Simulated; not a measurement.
**Si(OMe)H3 (CH₆OSi): reading failed and doubtful runs**

2 inputs were typed for Si(OMe)H3 (CH₆OSi). Each is run as it stands; the log then has to tell whether the result can be used.

Computed with an electronic-structure code, Gaussian basis. Level: the settings change from run to run.

## Step 1: The relaxed structure

The structure was relaxed beforehand with PBE0-D4 in a triple-zeta def2 set.

9 atoms, charge 0, spin multiplicity 1.

Atoms are counted from 1 here; the program's logs count them from 0.

Bond lengths: Si1–O2 1.642 Å, Si1–H7 1.491 Å, Si1–H8 1.481 Å, Si1–H9 1.491 Å, O2–C3 1.408 Å, C3–H4 1.096 Å, C3–H5 1.091 Å, C3–H6 1.096 Å. Angles: O2–Si1–H7 110.9°, O2–Si1–H8 106.4°, O2–Si1–H9 110.9°, H7–Si1–H8 110.4°, H7–Si1–H9 107.9°, H8–Si1–H9 110.4°, Si1–O2–C3 122.4°, O2–C3–H4 111.5°, O2–C3–H5 108.3°, O2–C3–H6 111.5°, H4–C3–H5 108.4°, H4–C3–H6 108.6°, H5–C3–H6 108.4°.

## Step 2: Input 1

Contents of in.yaml:

```yaml
crystal:
  periodic: [false, false, false]
  atoms:
    - {symbol: Si, position_ang: [-0.367209, 0.588558, -1.055910]}
    - {symbol: O, position_ang: [-0.294238, 0.483157, 0.515086]}
    - {symbol: C, position_ang: [0.334618, -0.534609, 1.144263]}
    - {symbol: H, position_ang: [-0.091396, -1.464619, 0.896120]}
    - {symbol: H, position_ang: [0.238794, -0.391932, 2.177682]}
    - {symbol: H, position_ang: [1.359435, -0.561361, 0.905748]}
    - {symbol: H, position_ang: [0.944313, 0.658724, -1.623948]}
    - {symbol: H, position_ang: [-1.096320, 1.774023, -1.346079]}
    - {symbol: H, position_ang: [-1.027997, -0.551939, -1.612943]}
basis:
  gaussian: {orbitals: def2-SVP, final_grid: {core_spheres: 20, valence_spheres: 16, degree: 47}}
magnetization: {spin_polarized: true, initial_magnetization: 1}
hamiltonian: {xc: {name: BHLYP}, dispersion: d3bj}
scf: {omitted_lower_state_checks: [starts]}
output: {forces: true}
```

On the command line:

```console
$ dft run in.yaml --threads 4 --pin off --events-out ev --progress --plain --max-ram 3916MiB
```

Log:

```text
Error: a molecule whose nuclei and cores have a total charge of 34 cannot have a net charge of 0 together with 1 unpaired electrons
```

It took 0.05 s on 4 threads of Arm Neoverse V2, shared host.

Diagnosis: Refused before any calculation. The number of unpaired electrons doesn't fit the electron count. Its coordinates are also moved off the relaxed structure (shortest distance 1.05 Å, against 1.09 Å), and have to be restored too. Cure: make charge and initial_magnetization agree: an even electron count takes an even number of unpaired electrons.

## Step 3: Input 2

Contents of in.yaml:

```yaml
crystal:
  periodic: [false, false, false]
  atoms:
    - {symbol: Si, position_ang: [-0.502943, 0.676686, -1.231685]}
    - {symbol: O, position_ang: [-0.336829, 0.593842, 0.664315]}
    - {symbol: C, position_ang: [0.354806, -0.702719, 0.974257]}
    - {symbol: H, position_ang: [-0.045111, -1.535084, 0.959738]}
    - {symbol: H, position_ang: [0.111628, -0.514365, 2.139240]}
    - {symbol: H, position_ang: [1.513151, -0.674846, 0.876080]}
    - {symbol: H, position_ang: [0.949403, 0.759538, -1.704911]}
    - {symbol: H, position_ang: [-1.310999, 1.806695, -1.394114]}
    - {symbol: H, position_ang: [-1.030281, -0.770402, -1.540290]}
basis:
  gaussian: {orbitals: STO-3G}
total_charge: -1
magnetization: {spin_polarized: true, initial_magnetization: 1}
hamiltonian: {xc: {name: wB97X}}
scf: {lower_state_search: full}
relax: {f_tol: 0.0001, max_steps: 3}
output: {forces: true}
```

The command is unchanged.

Log:

```text
Functional definition: wB97X
  name "wB97X"
  cite "Chai & Head-Gordon, J. Chem. Phys. 128, 084106 (2008) doi:10.1063/1.2834918"
  cite "Becke, J. Chem. Phys. 107, 8554 (1997) doi:10.1063/1.475007"
  parameter omega = 0.3/bohr
  parameter cx = 0.157706
  parameter cx1 = 0.726479
  parameter cx2 = 1.04760
  parameter cx3 = -5.70635
  parameter cx4 = 13.2794
  parameter css1 = -4.33879
  parameter css2 = 18.2308
  parameter css3 = -31.7430
  parameter css4 = 17.2901
  parameter cos1 = 2.37031
  parameter cos2 = -11.3995
  parameter cos3 = 6.58405
  parameter cos4 = -3.78132
  # The coefficients of nought are those of the uniform gas.
  exchange = spin_sum(e_x_unif_sr(omega)*poly(b97_u_x, 1 - cx, cx1, cx2, cx3, cx4)) + cx*exact_x_sr(omega)
      + exact_x_lr(omega)
  correlation = spin_sum(e_c_pw_same_spin*poly(b97_u_same, 1, css1, css2, css3, css4))
      + integral(e_c_pw_opposite_spin*poly(b97_u_opposite, 1, cos1, cos2, cos3, cos4))
349 factors; integrals over basis functions are off by at most 1.2e-5 eV
143 factors; integrals over basis functions are off by at most 6.4e-7 eV
mean field evaluation 1: about -10911.8982 eV, gradient 1.6e1 eV
mean field evaluation 2: about -10911.8627 eV, gradient 1.6e1 eV
mean field evaluation 4: about -10914.2409 eV, gradient 2.3e0 eV
mean field evaluation 8: about -10914.8330 eV, gradient 4.2e-1 eV
mean field evaluation 16: about -10914.8242 eV, gradient 2.2e-3 eV
mean field evaluation 32: about -10914.8179 eV, gradient 7.6e-1 eV
mean field evaluation 64: about -10904.4533 eV, gradient 3.8e1 eV
mean field -10914.82418922 eV, -401.1123906202 hartree, gradient 5.3e-5 eV, S^2 0.761148; 3 other end points of the search recorded, 0 dependent functions left out
the calculation of the forces begins
reference -10914.82417053 eV, -401.1123899335 hartree; 18, 17 occupied and 7, 8 virtual orbitals, 349 factors
relax step   1: F+E_penalty+E_count = -10914.82418922 eV  Δ(F+E_penalty+E_count) = +0.000e0 eV  max|allowed force component| = 1.211e1 eV/Å  Δτ_max = 0.0000 Å  (95 SCF iters, accepted)
these checks for a lower state are left out or cut short: starts, cluster_reference, orbital_swaps, neighbouring_geometries, increment
349 factors; integrals over basis functions are off by at most 1.2e-5 eV
143 factors; integrals over basis functions are off by at most 6.3e-7 eV
mean field -10917.97712659 eV, -401.2282589317 hartree, gradient 2.2e-5 eV, S^2 0.752121; 0 other end points of the search recorded, 0 dependent functions left out
the calculation of the forces begins
reference -10917.97710795 eV, -401.2282582463 hartree; 18, 17 occupied and 7, 8 virtual orbitals, 349 factors
relax step   2: F+E_penalty+E_count = -10917.97712659 eV  Δ(F+E_penalty+E_count) = -3.153e0 eV  max|allowed force component| = 3.148e0 eV/Å  Δτ_max = 0.1989 Å  (34 SCF iters, accepted)
these checks for a lower state are left out or cut short: starts, cluster_reference, orbital_swaps, neighbouring_geometries, increment
353 factors; integrals over basis functions are off by at most 1.3e-5 eV
143 factors; integrals over basis functions are off by at most 6.1e-7 eV
mean field evaluation 96: about -10918.4204 eV, gradient 5.6e-3 eV
mean field -10918.38297047 eV, -401.2431734190 hartree, gradient 1.4e-5 eV, S^2 0.752957; 0 other end points of the search recorded, 0 dependent functions left out
the calculation of the forces begins
reference -10918.38295195 eV, -401.2431727382 hartree; 18, 17 occupied and 7, 8 virtual orbitals, 353 factors
relax step   3: F+E_penalty+E_count = -10918.38297047 eV  Δ(F+E_penalty+E_count) = -4.058e-1 eV  max|allowed force component| = 3.003e0 eV/Å  Δτ_max = 0.1949 Å  (35 SCF iters, accepted)
Error: geometry relaxation did not converge after 3 steps: max|allowed force component| = 3.00e0 eV/Å (threshold 1.0e-4). Raise `relax.max_steps` over both its present limit and 3, loosen `relax.f_tol`, or start from a geometry closer to equilibrium. Where this run's directory can be resumed (`checkpoint.write`), a resume goes on for up to `relax.max_steps` more
```

It took 5 s on 4 threads of Arm Neoverse V2, shared host.

What is wrong: It stopped unconverged. The relaxation is allowed too few steps for its threshold. The start was also shaken off the relaxed geometry, so there is far to go. It also asks for charge -1 and multiplicity 2, another species or state than the molecule above. Fix: raise relax.max_steps, and set charge and spin to those of the species named.

## Step 4: How the tries ended

| input | level | ended | cause | time |
| --- | --- | --- | --- | --- |
| 1 | BHLYP/def2-SVP | refused | the number of unpaired electrons doesn't fit the electron count | 0.05 s |
| 2 | wB97X/STO-3G | not converged | the relaxation is allowed too few steps for its threshold | 5 s |

**Reading.** 1 refused, 1 not converged. A refusal costs next to no computing time.
